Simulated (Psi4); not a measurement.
# C3H3N (acrylonitrile) at wB97X-V/6-311+G(d,p)

Aim: the vertical ionisation energy of C3H3N (acrylonitrile) at wB97X-V/6-311+G**, from 2 runs. 

The calculation is run with Psi4 1.11.

**Experimental background.**

From NIST CCCBDB, for the gas: dipole moment 3.87 D.

How close the calculation comes is told below.

**1. The structure to begin with**

The species is C3H3N (7 atoms), meant as a singlet with charge 0. As SMILES, `C=CC#N`. Geometry: relaxed at PBE0-D4/def2-TZVP.

Bond lengths: C1–C2 1.329 Å, C2–C3 1.423 Å, C3–N4 1.152 Å, C1–H5 1.083 Å, C1–H6 1.083 Å, C2–H7 1.085 Å. Angles: C1–C2–C3 122.7°, C2–C3–N4 178.9°, C1–C2–H7 121.5°, C3–C2–H7 115.8°, C2–C1–H5 121.6°, C2–C1–H6 120.6°, H5–C1–H6 117.9°.

**2. The energy at wB97X-V/6-311+G(d,p)**

File job.dat:

```
memory 2200 mb

molecule m {
  0 1
  C     -0.540840     0.829550    -0.350560
  C      0.371580     0.105220     0.289410
  C      0.413320    -1.315880     0.218830
  N      0.465120    -2.465750     0.175380
  H     -1.304630     0.366690    -0.963300
  H     -0.540500     1.909410    -0.272510
  H      1.135950     0.570750     0.902750
  units angstrom
  symmetry c1
  no_reorient
  no_com
}

set {
  basis 6-311+G**
  puream true
  e_convergence 1e-09
  d_convergence 1e-08
  scf_type pk
  dft_radial_points 99
  dft_spherical_points 590
}

energy_value, wavefunction = energy("wb97x-v", return_wfn=True)
print_variables()
```

The run is started by

```sh
$ psi4 -n 1 job.dat job.out
```

job.out:

```text
[...]
  Running in c1 symmetry.
[...]
  Nuclear repulsion =   90.529370654291583
[...]
  Multiplicity = 1
[...]
  Nalpha       = 14
  Nbeta        = 14
[...]
    Number of basis functions: 106
[...]
   @RKS iter   1:  -170.67429793403343   -9.20563e-01   5.30696e-03 DIIS/ADIIS
[...]
   @RKS iter  12:  -170.82034999586719   -2.11458e-11   5.58178e-09 DIIS
[...]
    Orbital Energies [Eh]
    ---------------------
    Doubly Occupied:
       1A    -14.416081     2A    -10.330483     3A    -10.315756
       4A    -10.314890     5A     -1.052626     6A     -0.959507
       7A     -0.788549     8A     -0.662255     9A     -0.600187
      10A     -0.528907    11A     -0.501856    12A     -0.483353
      13A     -0.451472    14A     -0.395682
[...]
  @RKS Final Energy:  -170.82034999586719
   => Energetics <=
    Nuclear Repulsion Energy =             90.5293706542915828
    One-Electron Energy =                -407.9230206299754400
    Two-Electron Energy =                 163.2370065438631741
    DFT Exchange-Correlation Energy =     -16.7763074131132939
    Empirical Dispersion Energy =           0.0000000000000000
    VV10 Nonlocal Energy =                  0.1126008490667848
    Total Energy =                       -170.8203499958671898
[...]
 Multipole Moments:
 ------------------------------------------------------------------------------------
     Multipole            Electronic (a.u.)      Nuclear  (a.u.)        Total (a.u.)
 ------------------------------------------------------------------------------------
 L = 1.  Multiply by 2.5417464519 to convert [e a0] to [Debye]
 Dipole X            :         -7.7750875            7.5797293           -0.1953582
 Dipole Y            :         33.1525709          -31.5585397            1.5940312
 Dipole Z            :         -3.5118534            3.4783811           -0.0334723
 Magnitude           :                                                    1.6063066
[...]
```

Run time: 82 s. Hardware: 1 thread of AMD EPYC 9R45 (Zen 5), shared host; peak memory 1.1 GiB.

**3. The doublet cation**

File c3h3n.json:

```json
{
  "schema_name": "qcschema_input",
  "schema_version": 1,
  "molecule": {
    "schema_name": "qcschema_molecule",
    "schema_version": 2,
    "symbols": ["C", "C", "C", "N", "H", "H", "H"],
    "geometry": [-1.02203948, 1.56762231, -0.66246239, 0.70218443, 0.19883698, 0.54690564, 0.7810616, -2.48665281, 0.41352877, 0.87894942, -4.65959219, 0.33142017, -2.46539339, 0.69294367, -1.82037318, -1.02139697, 3.60826196, -0.51496927, 2.14663439, 1.07856119, 1.70595026],
    "molecular_charge": 1,
    "molecular_multiplicity": 2,
    "fix_symmetry": "c1"
  },
  "driver": "energy",
  "model": {
    "method": "wb97x-v",
    "basis": "6-311+G**"
  },
  "keywords": {
    "reference": "uks",
    "puream": true,
    "e_convergence": 1e-09,
    "d_convergence": 1e-08,
    "scf_type": "pk",
    "dft_radial_points": 99,
    "dft_spherical_points": 590,
    "maxiter": 100
  }
}
```

The run is started by

```sh
$ psi4 --qcschema c3h3n.json -n 1 --memory 2200MB
```

stdout:

```text
[...]
  Running in c1 symmetry.
[...]
  Nuclear repulsion =   90.529370688285738
[...]
  Multiplicity = 2
[...]
  Nalpha       = 14
  Nbeta        = 13
[...]
    Number of basis functions: 106
[...]
   @UKS iter   1:  -170.35060870153779   -5.96874e-01   3.56652e-03 ADIIS/DIIS
[...]
   @UKS iter  17:  -170.42117716880963   -3.97904e-12   3.71056e-09 DIIS
[...]
   @S^2 Observed:                7.792232836E-01
[...]
    Orbital Energies [Eh]
    ---------------------
    Alpha Occupied:
       1A    -14.704645     2A    -10.625026     3A    -10.614324
       4A    -10.581731     5A     -1.334332     6A     -1.251980
       7A     -1.057104     8A     -0.929150     9A     -0.872920
      10A     -0.786955    11A     -0.780370    12A     -0.741246
      13A     -0.713322    14A     -0.690033
    Alpha Virtual:
      15A     -0.252698    16A     -0.138855    17A     -0.100056
      18A     -0.080137    19A     -0.073429    20A     -0.071999
      21A     -0.052132    22A     -0.032300    23A     -0.026868
      24A     -0.013700    25A     -0.007339    26A      0.005297
[...]
  @UKS Final Energy:  -170.42117716880963
   => Energetics <=
    Nuclear Repulsion Energy =             90.5293706882857379
    One-Electron Energy =                -400.2873751385083096
    Two-Electron Energy =                 155.8531929192352266
    DFT Exchange-Correlation Energy =     -16.6263949036286682
    Empirical Dispersion Energy =           0.0000000000000000
    VV10 Nonlocal Energy =                  0.1100292658063789
    Total Energy =                       -170.4211771688096348
  UHF NO Occupations:
  HONO-2 :   12  A 1.9996098
  HONO-1 :   13  A 1.9861560
[...]
 Multipole Moments:
 ------------------------------------------------------------------------------------
     Multipole            Electronic (a.u.)      Nuclear  (a.u.)        Total (a.u.)
 ------------------------------------------------------------------------------------
 L = 1.  Multiply by 2.5417464519 to convert [e a0] to [Debye]
 Dipole X            :          0.7229708           -1.1285732           -0.4056024
 Dipole Y            :         -2.4657325            4.5956901            2.1299576
 Dipole Z            :          0.3709444           -0.5253293           -0.1543849
 Magnitude           :                                                    2.1737220
[...]
```

The result, in JSON:

```text
{
 "driver": "energy",
 "model": {
  "method": "wb97x-v",
  "basis": "6-311+G**"
 },
 "success": true,
 "return_result": -170.42117716880963,
 "properties": {
  "calcinfo_nbasis": 106,
  "calcinfo_nmo": 106,
  "calcinfo_nalpha": 14,
  "calcinfo_nbeta": 13,
  "calcinfo_natom": 7,
  "nuclear_repulsion_energy": 90.52937068828574,
  "return_energy": -170.42117716880963,
  "scf_one_electron_energy": -400.2873751385083,
  "scf_two_electron_energy": 155.85319291923523,
  "scf_vv10_energy": 0.11002926580637885,
  "scf_xc_energy": -16.62639490362867,
  "scf_dipole_moment": [-0.40560240731232433, 2.129957613190005, -0.1543849126400803],
  "scf_total_energy": -170.42117716880963,
  "scf_iterations": 17
 }
}
```

Run time: 2.1 min. Hardware: 1 thread of AMD EPYC 9R45 (Zen 5), shared host; peak memory 1.1 GiB.

**4. What came out**

At wB97X-V/6-311+G**:

| quantity | value |
| --- | --- |
| singlet C3H3N: total energy | -170.82035 Eh |
| singlet C3H3N: dipole moment | 4.08 D |
| singlet C3H3N: HOMO energy | -10.77 eV |
| singlet C3H3N: LUMO energy | 0.43 eV |
| singlet C3H3N: HOMO–LUMO gap | 11.20 eV |
| doublet cation: total energy | -170.42118 Eh |
| doublet cation: HOMO energy (highest over α and β) | -18.78 eV |
| doublet cation: LUMO energy (lowest over α and β) | -10.97 eV |
| doublet cation: ⟨S²⟩ | 0.779 |
| vertical ionisation energy (to the doublet cation) | 10.862 eV |

**Reading.** Removing an electron at fixed nuclei costs 10.86 eV (1048 kJ/mol). The negative HOMO energy of the first species, 10.77 eV, lies 0.09 eV below that difference. At wB97X-V/6-311+G**: Experiment gives 3.87 D for the dipole moment (NIST CCCBDB), so the computed value is 0.21 D (5 %) too high.
